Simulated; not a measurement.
# H2S with COS: superposition error and deformation, part 3 of 3

Gaussian basis. Earlier steps stand in the parts before.

### 25 B97M-V/def2-TZVPPD

The inputs:

free-a/in.yaml

```yaml
crystal:
  periodic: [false, false, false]
  atoms:
    - {symbol: S, position_ang: [-0.710168, -0.598503, -1.738916]}
    - {symbol: H, position_ang: [-0.363805, 0.696214, -1.683583]}
    - {symbol: H, position_ang: [0.562860, -0.988223, -1.903136]}
basis:
  gaussian: {orbitals: "def2-TZVPPD.json"}
hamiltonian: {xc: {name: B97M-V}}
```

free-b/in.yaml

```yaml
crystal:
  periodic: [false, false, false]
  atoms:
    - {symbol: O, position_ang: [0.437459, 1.370263, 1.116556]}
    - {symbol: C, position_ang: [0.198393, 0.409490, 1.706135]}
    - {symbol: S, position_ang: [-0.124738, -0.889141, 2.503044]}
basis:
  gaussian: {orbitals: "def2-TZVPPD.json"}
hamiltonian: {xc: {name: B97M-V}}
```

Each run has its own folder and the same command.

Command:

```console
$ dft run in.yaml --threads 4 --pin off --events-out ev --progress --plain --max-ram 9574MiB
```

Log of free-a, cut to the lines that bear on the results:

```text
Functional definition: B97M-V
  name "B97M-V"
  cite "Mardirossian & Head-Gordon, J. Chem. Phys. 142, 074111 (2015) doi:10.1063/1.4907719"
  cite "Becke, J. Chem. Phys. 107, 8554 (1997) doi:10.1063/1.475007"
  cite "Vydrov & Van Voorhis, J. Chem. Phys. 133, 244103 (2010) doi:10.1063/1.3521275"
  # Of w^i u^j: cxij and so on, Table III.
[...]
  gx(w, u) = cx00 + cx01*u + cx02*u^2 + (cx10 + cx11*u)*w
[...]
  gos(w, u) = cos00 + cos01*u + cos03*u^3 + cos10*w + cos32*w^3*u^2
[...]
      + integral(e_c_pw_mod_opposite_spin*gos(b97_w_opposite, b97_u_opposite)) + vv10(b, c)
436 factors; their error is unknown
[...]
mean field -10865.58996450 eV, -399.3030662341 hartree, gradient 3.7e-5 eV, S^2 0.000000; 0 other end points of the search recorded, 0 dependent functions left out
reference -10865.59003571 eV, -399.3030688508 hartree; 9, 9 occupied and 76, 76 virtual orbitals, 436 factors
Total energy: -10865.59003571 eV, -399.3030688508 hartree
```

Output in free-b, cut to the lines that bear on the results:

```text
[... 5 set-up lines as earlier in the session ...]
  # Of w^i u^j: cxij and so on, Table III.
[...]
  gx(w, u) = cx00 + cx01*u + cx02*u^2 + (cx10 + cx11*u)*w
[...]
  gos(w, u) = cos00 + cos01*u + cos03*u^3 + cos10*w + cos32*w^3*u^2
[...]
      + integral(e_c_pw_mod_opposite_spin*gos(b97_w_opposite, b97_u_opposite)) + vv10(b, c)
676 factors; their error is unknown
[...]
mean field -13918.14659244 eV, -511.4824532136 hartree, gradient 2.3e-5 eV, S^2 0.000000; 0 other end points of the search recorded, 0 dependent functions left out
reference -13918.14666617 eV, -511.4824559230 hartree; 15, 15 occupied and 113, 113 virtual orbitals, 676 factors
Total energy: -13918.14666617 eV, -511.4824559230 hartree
```

Wall times: 0.85 s (free-a), 1.6 s (free-b) on 4 threads of Arm Neoverse V1, shared host.

### 26 HSE06-D4/def2-TZVPPD

The same edit goes into each in.yaml of step 25 (free-a, free-b):

```diff
-hamiltonian: {xc: {name: B97M-V}}
+hamiltonian: {xc: hse06, dispersion: d4}
```

Each run has its own folder and the same command.

Command:

```console
$ dft run in.yaml --threads 4 --pin off --events-out ev --progress --plain --max-ram 9574MiB
```

Output in free-a, cut to the lines that bear on the results:

```text
[... 6 set-up lines as earlier in the session ...]
[...]
474 factors; their error is unknown
41 factors; integrals over basis functions are off by at most 8.6e-5 eV
[...]
mean field -10864.30226306 eV, -399.2557440788 hartree, gradient 8.0e-6 eV, S^2 0.000000; 0 other end points of the search recorded, 0 dependent functions left out
reference -10864.30230944 eV, -399.2557457834 hartree; 9, 9 occupied and 76, 76 virtual orbitals, 474 factors
Total energy: -10864.31343128 eV, -399.2561545035 hartree
```

Log of free-b, cut to the lines that bear on the results:

```text
[... 6 set-up lines as earlier in the session ...]
[...]
714 factors; their error is unknown
46 factors; integrals over basis functions are off by at most 4.2e-4 eV
[...]
mean field -13913.88908927 eV, -511.3259928578 hartree, gradient 3.8e-5 eV, S^2 0.000000; 0 other end points of the search recorded, 0 dependent functions left out
reference -13913.88913797 eV, -511.3259946477 hartree; 15, 15 occupied and 113, 113 virtual orbitals, 714 factors
Total energy: -13913.92531050 eV, -511.3273239637 hartree
```

They took 0.35 s (free-a), 0.75 s (free-b) on 4 threads of Arm Neoverse V1, shared host.

### 27 CCSD(T)/def2-TZVPPD

Each input of step 26 (free-a, free-b) changes in the same lines:

```diff
-hamiltonian: {xc: hse06, dispersion: d4}
+correlation: {method: ccsd_t}
```

Each run has its own folder and the same command.

Command:

```console
$ dft run in.yaml --threads 4 --pin off --events-out ev --progress --plain --max-ram 9574MiB
```

Log of free-a, cut to the lines that bear on the results:

```text
[... 4 set-up lines as earlier in the session ...]
[...]
471 factors; integrals over basis functions are off by at most 1.1e-3 eV
[...]
mean field -10849.41074122 eV, -398.7084907451 hartree, gradient 4.3e-6 eV, S^2 0.000000; 0 other end points of the search recorded, 0 dependent functions left out
5 core orbitals not correlated: weight in the atoms' cores, before any rotation towards them, 1.000 or more for the frozen orbitals, at most 0.000 for the correlated occupied ones
reference -10849.41074122 eV, -398.7084907451 hartree; 4, 4 occupied and 76, 76 virtual orbitals, 471 factors
second order -5.23513513 eV of doubles, -0.00000000 eV of singles
cycle   1  -5.71316790 eV  change   -4.8e-1 eV  update   4.9e-2
[...]
cycle   8  -5.89248107 eV  change    4.1e-6 eV  update   7.4e-6
perturbative correction -0.22659964 eV, -0.0083273831 hartree
Total energy: -10855.52982193 eV, -398.9333628137 hartree
```

Output in free-b, cut to the lines that bear on the results:

```text
[... 4 set-up lines as earlier in the session ...]
[...]
781 factors; integrals over basis functions are off by at most 1.0e-3 eV
[...]
mean field -13887.08244021 eV, -510.3408666750 hartree, gradient 3.1e-6 eV, S^2 0.000000; 0 other end points of the search recorded, 0 dependent functions left out
7 core orbitals not correlated: weight in the atoms' cores, before any rotation towards them, 1.000 or more for the frozen orbitals, at most 0.000 for the correlated occupied ones
reference -13887.08244021 eV, -510.3408666750 hartree; 8, 8 occupied and 113, 113 virtual orbitals, 781 factors
second order -14.85460131 eV of doubles, -0.00000000 eV of singles
cycle   1  -14.34588775 eV  change    5.1e-1 eV  update   1.2e-1
[...]
cycle  10  -14.94253011 eV  change    6.0e-6 eV  update   9.2e-6
perturbative correction -0.85421956 eV, -0.0313919898 hartree
Total energy: -13902.87918987 eV, -510.9213865179 hartree
```

They took 0.4 s (free-a), 1.8 s (free-b) on 4 threads of Arm Neoverse V1, shared host.

### 28 The split

```
      method  interaction with counterpoise (meV)  without  superposition error  deformation  binding energy
      PBE-D4                                  -64      -66                    2           -1             -65
   revPBE-D4                                  -55      -57                    2           -1             -56
     BLYP-D4                                  -55      -57                    2            0             -55
   r2SCAN-D4                                  -54      -56                    2            0             -54
      B97M-V                                  -51      -52                    1            0             -52
     PBE0-D4                                  -61      -63                    2            0             -61
    B3LYP-D4                                  -60      -62                    2            0             -60
    HSE06-D4                                  -61      -63                    2            0             -61
     wB97X-V                                  -55      -57                    2            0             -55
     wB97M-V                                  -54      -57                    2            1             -54
      B2PLYP                                  -18      -24                    6            0             -18
Hartree-Fock                                   15       13                    2            3              19
         MP2                                  -54      -68                   14           -1             -55
        CCSD                                  -34      -47                   13            1             -33
     CCSD(T)                                  -45      -60                   15            0             -45
```

### 29 Results

This closing draws on all 3 parts.

| quantity | value |
| --- | --- |
| interaction, CCSD(T) | -45 meV |
| superposition error | 15 meV |
| deformation | 0 meV |
| binding energy | -45 meV |

What this shows: In this basis the superposition error is 15 meV for CCSD(T) and 2 meV on average for the plain functionals: correlated methods borrow far more, since they need many more functions to converge. Deformation takes back 0 % of the interaction. The free shapes are PBE0-D4 minima, so other methods can show a small negative deformation energy.
